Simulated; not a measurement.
**SiPO (quartet): inputs that go wrong at a displaced geometry (v1)**

3 inputs are run for SiPO (quartet) as typed; the log has to tell whether the result can be used and what must change.

The runs use an electronic-structure code, Gaussian basis; the settings change from run to run.

35 further runs of the same task are left out: 11 for a known fault of the program, 11 that didn't finish, 13 set aside as unsound or not needed. Runs told in other sessions of the task aren't counted.

### Step 1. The geometry

The geometry is a PBE0/def2-TZVP stationary point (not a proven minimum) with its atoms shifted at random (size 0.040 Å).

3 atoms, charge 0, spin multiplicity 4.

Atoms are counted from 1 here; the program's logs count them from 0.

Bond lengths: O1–P2 1.480 Å, P2–Si3 2.296 Å. Angles: O1–P2–Si3 118.5°.

### Step 2. Try 1

The input, in.yaml:

```yaml
crystal:
  periodic: [false, false, false]
  atoms:
    - {symbol: O, position_ang: [-0.017292, -0.631477, 1.627952]}
    - {symbol: P, position_ang: [-0.018125, 0.447913, 0.615041]}
    - {symbol: Si, position_ang: [0.029839, -0.134243, -1.605682]}
basis:
  gaussian: {orbitals: cc-pVDZ}
magnetization: {spin_polarized: false, initial_magnetization: 3}
correlation: {method: mp2, frozen_orbitals: {O: 9}}
scf: {lower_state_search: full}
```

The run is started by

```bash
dft run in.yaml --threads 1 --pin off --events-out ev --progress --plain --max-ram 2393MiB
```

What it wrote:

```text
Functional definition: HF
  name "HF"
  cite "Fock, Z. Phys. 61, 126 (1930) doi:10.1007/BF01340294"
  parent pbe
  exchange = exact_x
  correlation = 0
Error: "frozen_orbitals" has no count for P
```

Wall time 0.06 s (1 thread of Arm Neoverse V1, shared host).

**Diagnosis.** The run was refused. The frozen-orbital counts are incomplete or too large. Cure: leave frozen_orbitals out, or give each element a count that its core has.

### Step 3. Try 2

The input, in.yaml:

```yaml
crystal:
  periodic: [false, false, false]
  atoms:
    - {symbol: O, position_ang: [-0.017292, -0.631477, 1.627952]}
    - {symbol: P, position_ang: [-0.018125, 0.447913, 0.615041]}
    - {symbol: Si, position_ang: [0.029839, -0.134243, -1.605682]}
basis:
  gaussian: {orbitals: "6-31G*"}
magnetization: {spin_polarized: false, initial_magnetization: 3}
correlation: {method: ccsd_t, frozen_orbitals: {O: 9}}
```

Same command.

What it wrote:

```text
Functional definition: HF
  name "HF"
  cite "Fock, Z. Phys. 61, 126 (1930) doi:10.1007/BF01340294"
  parent pbe
  exchange = exact_x
  correlation = 0
Error: "frozen_orbitals" has no count for P
```

It took 0.06 s on 1 thread of Arm Neoverse V1, shared host.

What is wrong: The run was refused. The frozen-orbital counts are incomplete or too large. Fix: leave frozen_orbitals out, or give each element a count that its core has.

### Step 4. Try 3

The input, in.yaml:

```yaml
crystal:
  periodic: [false, false, false]
  atoms:
    - {symbol: O, position_ang: [-0.017292, -0.631477, 1.627952]}
    - {symbol: P, position_ang: [-0.018125, 0.447913, 0.615041]}
    - {symbol: Si, position_ang: [0.029839, -0.134243, -1.605682]}
basis:
  gaussian: {orbitals: "6-31G*", fitting: {mean_field: def2-universal-jkfit}}
magnetization: {spin_polarized: false, initial_magnetization: 3}
correlation: {method: afqmc, electrons: valence}
scf: {omitted_lower_state_checks: [cluster_reference]}
```

Launched as before.

What it wrote:

```text
Error: YAML parse error: error: line 10 column 23: unknown variant `afqmc`, expected one of mp2, rpa, ccsd, ccsd_t, bccd, bccd_t, ccsdt, ccsdt_q, ccsdt_q_b, ccsdtq, fci, sc_nevpt2, fic_nevpt4_sd, fic_mrcisd_q, fic_mrcisd_q_relaxed
  --> <input>:10:23
   |
 8 |   gaussian: {orbitals: "6-31G*", fitting: {mean_field: def2-universal-jkfit}}
 9 | magnetization: {spin_polarized: false, initial_magnetization: 3}
10 | correlation: {method: afqmc, electrons: valence}
   |                       ^ unknown variant `afqmc`, expected one of mp2, rpa, ccsd, ccsd_t, bccd, bccd_t, ccsdt, ccsdt_q, ccsdt_q_b, ccsdtq, fci, sc_nevpt2, fic_nevpt4_sd, fic_mrcisd_q, fic_mrcisd_q_relaxed
11 | scf: {omitted_lower_state_checks: [cluster_reference]}
   |
```

It took 0.03 s on 1 thread of Arm Neoverse V1, shared host.

**Diagnosis.** The run was refused. The method's name isn't one that the program knows. Fix: name one from the list in the message.

### Step 5. How the runs ended

| try | level | ended | cause | time |
| --- | --- | --- | --- | --- |
| 1 | MP2 on ROHF/cc-pVDZ | refused | the frozen-orbital counts are incomplete or too large | 0.06 s |
| 2 | CCSD(T) on ROHF/6-31G* | refused | the frozen-orbital counts are incomplete or too large | 0.06 s |
| 3 | 'afqmc'/6-31G* | refused | the method's name isn't one that the program knows | 0.03 s |

3 refused.
